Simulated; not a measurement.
Zinc-blende BAs, relaxed (plane waves) with several semilocal functionals. Each gives its own volume and its own bulk modulus:

```
level      V0 (Å³/atom)  bulk modulus (GPa)   ln V0   ln B0
---------  ------------  ------------------  ------  ------
PBE-D4           13.464               140.1  2.6000  4.9424
r²SCAN-D4        13.535               143.7  2.6053  4.9677
PBEsol           13.548               140.4  2.6062  4.9445
r²SCAN           13.685               140.8  2.6163  4.9473
revPBE           14.113               126.2  2.6471  4.8379
BLYP             14.453               116.6  2.6709  4.7587
```

### Question
Fit a straight line to ln B0 against ln V0. What does it predict for rVV10, whose volume is 14.128 Å³/atom?

### Answer
With x = ln V0 and y = ln B0: means 2.62430 and 4.89975; Σ(Δx Δy) = -0.01150, Σ(Δx²) = 0.004035, so the slope is -2.85. At x = 2.6482 the line gives y = 4.89975 + (-2.85) × (2.6482 − 2.62430) = 4.8316, or 125.4 GPa. The run with rVV10 gives 127.1 GPa, +1.4 % from the line. The rows used scatter about it by up to 2.6 %, while the largest value lies 23 % above the smallest.

Measured: 142 GPa (measured, temperature not stated, no zero-point or thermal correction; as tabulated in PMC11618452 (zinc blende boron arsenide), quoting Tian et al.).

The program's density-functional and Hartree–Fock values are scalar-relativistic unless marked +SOC, with PAW data made under PBE.

The program is a quantum-chemistry and plane-wave code.
